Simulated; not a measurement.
# The cluster Ge₂Au+: a spread of methods and bases

Aim: run the cluster Ge₂Au+ under a spread of inputs, and see what each costs and gives.

Method: the settings change from run to run; program: unnamed code, Gaussian basis.

1 further run of the same task is left out (for a known fault of the program).

### Step 1. The geometry

An earlier PBE-D4 in a triple-zeta def2 set relaxation fixed the geometry. Au takes a core potential in def2 sets; no spin-orbit term is included.

3 atoms, charge 1, spin multiplicity 1.

Atoms are counted from 1 here; the program's logs count them from 0.

Bond lengths: Au1–Ge2 2.527 Å, Au1–Ge3 2.527 Å, Ge2–Ge3 2.658 Å. Angles: Ge2–Au1–Ge3 63.5°, Au1–Ge2–Ge3 58.3°, Au1–Ge3–Ge2 58.3°.

### Step 2. PBE0/def2-TZVP

Contents of in.yaml:

```yaml
crystal:
  periodic: [false, false, false]
  atoms:
    - {symbol: Au, position_ang: [-1.335349, 0.414834, -0.311505]}
    - {symbol: Ge, position_ang: [0.191348, -1.074741, 1.042661]}
    - {symbol: Ge, position_ang: [1.144002, 0.659907, -0.731146]}
basis:
  gaussian: {orbitals: def2-TZVP}
total_charge: 1
hamiltonian: {xc: {name: PBE0}}
scf: {omitted_lower_state_checks: [starts]}
output: {forces: true}
```

Run with:

```
> dft run in.yaml --threads 4 --pin off --events-out ev --progress --plain --max-ram 3916MiB
```

Standard output:

```text
Functional definition: PBE0
  name "PBE0"
  cite "Adamo & Barone, J. Chem. Phys. 110, 6158 (1999) doi:10.1063/1.478522"
  cite "Perdew, Burke & Ernzerhof, Phys. Rev. Lett. 77, 3865 (1996) doi:10.1103/PhysRevLett.77.3865"
  parent pbe
  parameter a = 0.25
  parameter kappa = 0.804
  parameter beta = 0.06672455060314922
  exchange = (1 - a)*pbe_x(kappa = kappa, mu = beta*pi^2/3) + a*exact_x
  correlation = pbe_c(beta = beta)
these checks for a lower state are left out or cut short: starts
1213 factors; their error is unknown
mean field evaluation 1: about -116699.1359 eV, gradient 6.4e1 eV
mean field evaluation 2: about -116328.4114 eV, gradient 3.4e2 eV
mean field evaluation 4: about -116706.6115 eV, gradient 2.3e1 eV
mean field evaluation 8: about -116707.7350 eV, gradient 6.3e-2 eV
mean field evaluation 16: about -116708.3116 eV, gradient 2.3e-5 eV
mean field -116708.31156773 eV, -4288.9513423793 hartree, gradient 2.3e-5 eV, S^2 0.000000; 0 other end points of the search recorded, 0 dependent functions left out
the calculation of the forces begins
reference -116708.31159357 eV, -4288.9513433288 hartree; 41, 41 occupied and 95, 95 virtual orbitals, 1213 factors
Total energy: -116708.31159357 eV, -4288.9513433288 hartree
Atom 0 at    -1.335349     0.414834    -0.311505 Å, force     0.004100    -0.001294     0.000976 eV/Å
Atom 1 at     0.191348    -1.074741     1.042661 Å, force     0.117980     0.219247    -0.224021 eV/Å
Atom 2 at     1.144002     0.659907    -0.731146 Å, force    -0.122080    -0.217953     0.223045 eV/Å
Dipole moment:     0.473414    -0.147072     0.110441 e Å
Checks for a lower state left out: starts
```

It took 2.5 s on 4 threads of Arm Neoverse V1, shared host.

Largest force 0.335 eV/Å.

### Step 3. SPW92/def2-TZVPD

Set apart from the defaults: atoms shaken by 0.15 Å, the search for lower states set to off.

Contents of in.yaml:

```yaml
crystal:
  periodic: [false, false, false]
  atoms:
    - {symbol: Au, position_ang: [-1.329817, 0.599255, -0.235530]}
    - {symbol: Ge, position_ang: [-0.128932, -1.021326, 1.037798]}
    - {symbol: Ge, position_ang: [1.284680, 0.782391, -0.697368]}
basis:
  gaussian: {orbitals: def2-TZVPD}
total_charge: 1
hamiltonian: {xc: {name: SPW92}}
scf: {lower_state_search: off}
```

Launched as before.

Standard output (excerpt; [...] marks lines left out):

```text
Functional definition: SPW92
  name "SPW92"
  cite "Dirac, Proc. Camb. Phil. Soc. 26, 376 (1930) doi:10.1017/S0305004100016108"
  cite "Slater, Phys. Rev. 81, 385 (1951) doi:10.1103/PhysRev.81.385"
  cite "Perdew & Wang, Phys. Rev. B 45, 13244 (1992) doi:10.1103/PhysRevB.45.13244"
[...]
1114 factors; their error is unknown
[...]
mean field -116545.84047485 eV, -4282.9806398427 hartree, gradient 8.6e-6 eV, S^2 0.000000; 0 other end points of the search recorded, 0 dependent functions left out
reference -116545.84050682 eV, -4282.9806410177 hartree; 41, 41 occupied and 110, 110 virtual orbitals, 1114 factors
Total energy: -116545.84050682 eV, -4282.9806410177 hartree
Checks for a lower state left out: stability, starts, cluster_reference, orbital_swaps, neighbouring_geometries, increment
```

It took 0.8 s on 4 threads of Arm Neoverse V1, shared host.

### Step 4. PBEsol/def2-mTZVPP

Set apart from the defaults: finite nuclei, a point charge of 1.00 e beside it, D3(BJ) with three-body dispersion.

Contents of in.yaml:

```yaml
crystal:
  periodic: [false, false, false]
  atoms:
    - {symbol: Au, position_ang: [-1.335349, 0.414834, -0.311505]}
    - {symbol: Ge, position_ang: [0.191348, -1.074741, 1.042661]}
    - {symbol: Ge, position_ang: [1.144002, 0.659907, -0.731146]}
basis:
  gaussian: {orbitals: def2-mTZVPP, nuclear_model: gaussian, point_charges: [{charge: 1.00, position_ang: [5.187, 0.158, 0.649]}]}
total_charge: 1
hamiltonian: {xc: {name: PBEsol}, dispersion: d3bjatm}
output: {forces: true}
```

The command is unchanged.

Standard output (excerpt; [...] marks lines left out):

```text
Functional definition: PBEsol
  name "PBEsol"
  cite "Perdew et al., Phys. Rev. Lett. 100, 136406 (2008) doi:10.1103/PhysRevLett.100.136406"
  cite "Perdew, Burke & Ernzerhof, Phys. Rev. Lett. 77, 3865 (1996) doi:10.1103/PhysRevLett.77.3865"
  parent pbesol
[...]
1012 factors; their error is unknown
[...]
mean field -116617.88137473 eV, -4285.6280940824 hartree, gradient 2.3e-5 eV, S^2 0.000000; 3 other end points of the search recorded, 0 dependent functions left out
[...]
reference -116617.88140994 eV, -4285.6280953760 hartree; 41, 41 occupied and 67, 67 virtual orbitals, 1012 factors
Total energy: -116617.94421205 eV, -4285.6304033113 hartree
Atom 0 at    -1.335349     0.414834    -0.311505 Å, force     0.401564    -0.071651    -0.006170 eV/Å
Atom 1 at     0.191348    -1.074741     1.042661 Å, force    -0.271445     0.071182    -0.077488 eV/Å
Atom 2 at     1.144002     0.659907    -0.731146 Å, force    -0.558129    -0.011353     0.037004 eV/Å
Dipole moment:     0.040705    -0.202613     0.133573 e Å
```

Wall time 1.9 s (4 threads of Arm Neoverse V1, shared host).

Largest force 0.559 eV/Å.

### Step 5. PBE0/def2-TZVPD

Options: unrestricted orbitals, atoms shaken by 0.08 Å, D3(BJ) with three-body dispersion.

Contents of in.yaml:

```yaml
crystal:
  periodic: [false, false, false]
  atoms:
    - {symbol: Au, position_ang: [-1.235248, 0.183492, -0.268816]}
    - {symbol: Ge, position_ang: [0.255829, -1.038133, 0.990148]}
    - {symbol: Ge, position_ang: [1.145109, 0.624410, -0.719462]}
basis:
  gaussian: {orbitals: def2-TZVPD}
total_charge: 1
magnetization: {spin_polarized: true, initial_magnetization: 0}
hamiltonian: {xc: {name: PBE0}, dispersion: d3bjatm}
scf: {omitted_lower_state_checks: [starts]}
output: {forces: true}
```

The command is unchanged.

Standard output (excerpt; [...] marks lines left out):

```text
Functional definition: PBE0
  name "PBE0"
  cite "Adamo & Barone, J. Chem. Phys. 110, 6158 (1999) doi:10.1063/1.478522"
  cite "Perdew, Burke & Ernzerhof, Phys. Rev. Lett. 77, 3865 (1996) doi:10.1103/PhysRevLett.77.3865"
  parent pbe
[...]
1059 factors; integrals over basis functions are off by at most 1.0e-3 eV
[...]
mean field -116708.43747942 eV, -4288.9559695484 hartree, gradient 3.9e-7 eV, S^2 0.927116; 2 other end points of the search recorded, 0 dependent functions left out
[...]
reference -116708.43750532 eV, -4288.9559705004 hartree; 41, 41 occupied and 110, 110 virtual orbitals, 1059 factors
Total energy: -116708.55646173 eV, -4288.9603420676 hartree
Atom 0 at    -1.235248     0.183492    -0.268816 Å, force    -1.801219     0.961871    -0.992076 eV/Å
Atom 1 at     0.255829    -1.038133     0.990148 Å, force     1.394361    -0.860922     0.887678 eV/Å
Atom 2 at     1.145109     0.624410    -0.719462 Å, force     0.406858    -0.100949     0.104399 eV/Å
Dipole moment:     0.363594    -0.038483     0.040066 e Å
Checks for a lower state left out: starts
```

Run time: 24 s. Hardware: 4 threads of Arm Neoverse V1, shared host; peak memory 0.62 GiB.

Largest force 2.270 eV/Å, ⟨S²⟩ 0.927. The spin excess of 0.93 shows a contaminated determinant.

### Step 6. All runs side by side

```csv
level,charge,multiplicity,geometry,functions,energy (eV),time
PBE0/def2-TZVP,1,1,relaxed,136,-116708.312,2.5 s
SPW92/def2-TZVPD,1,1,shaken,151,-116545.841,0.8 s
PBEsol/def2-mTZVPP,1,1,"relaxed, point charge",108,-116617.944,1.9 s
PBE0/def2-TZVPD,1,1,shaken,151,-116708.556,24 s
```

### Step 7. Summary of results

| quantity | value |
| --- | --- |
| runs | 4 |
| quickest | SPW92/def2-TZVPD, 0.8 s |
| slowest | PBE0/def2-TZVPD, 24 s |

The runs differ in state or geometry as well as level, so their energies can't be set against each other. Run time spans a factor of 30, from SPW92/def2-TZVPD to PBE0/def2-TZVPD. The jobs differ in tasks and options as well as level. At the PBE-D4/def2-TZVP geometry and in the same state, runs without warnings or point charges leave forces up to 0.33 eV/Å (PBE0/def2-TZVP), against 2.3 eV/Å where the atoms were moved.
